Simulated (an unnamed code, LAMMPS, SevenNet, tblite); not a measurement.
# Zinc-blende HgSe, equilibrium lattice constant a

Reference value: 6.085 Å (measured, 293 K, not corrected to a static lattice; as tabulated in Cardona et al. (2009), arXiv:0908.2634).

| level (code) | value (Å) | difference (%) |
|---|---|---|
| Stillinger–Weber CdTeZnSeHgS0.sw (LAMMPS) | 6.084 | -0.02 |
| IPEA1-xTB (tblite) | 6.053 | -0.53 |
| SevenNet-0 | 6.274 | +3.11 |
| LDA (unnamed code) | 6.063 | -0.36 |
| PBE (unnamed code) | 6.260 | +2.88 |
| PBE-D3(BJ) (unnamed code) | 6.172 | +1.43 |
| Hartree–Fock (unnamed code) | 6.311 | +3.71 |

Leaving aside Stillinger–Weber CdTeZnSeHgS0.sw (doubt noted below), IPEA1-xTB (doubt noted below): The reference is not for a static lattice or low temperature, so close values are not ranked against it. Off by more than 1.25 %, or 1.75 % on the side where a correction would as a rule narrow the miss (bounds picked here): Hartree–Fock (+3.71 %), SevenNet-0 (+3.11 %), PBE (+2.88 %), PBE-D3(BJ) (+1.43 %).

The measured value isn't corrected to a static lattice, so vibrations enter the comparison. A static lattice is as a rule a little smaller than the measured one.  Density-functional levels without +SOC have no spin–orbit coupling. Stillinger–Weber CdTeZnSeHgS0.sw: the potential file covers more elements than this solid holds. IPEA1-xTB: this parameter set was refitted to ionisation energies, not structures. IPEA1-xTB: the run uses a supercell at the zone centre in place of a k mesh. Hartree–Fock: the cell's volume is over a tenth larger than the measured one, in the same zinc-blende structure; this level leaves out electron correlation, and with it dispersion. Cutoffs and k meshes differ between the levels. The unnamed code's density-functional and Hartree–Fock values are scalar-relativistic unless marked +SOC, with PAW data made under PBE.

Empirical potentials (Stillinger–Weber CdTeZnSeHgS0.sw) are fitted to chosen data: where that held the value shown, agreement is built in, and what lay outside the fit can be far off. Machine-learned potentials (SevenNet-0) are trained on DFT data: a solid inside that data is no test of them.

Differences are worked out from the printed values.

The unnamed code is a quantum-chemistry and plane-wave program.
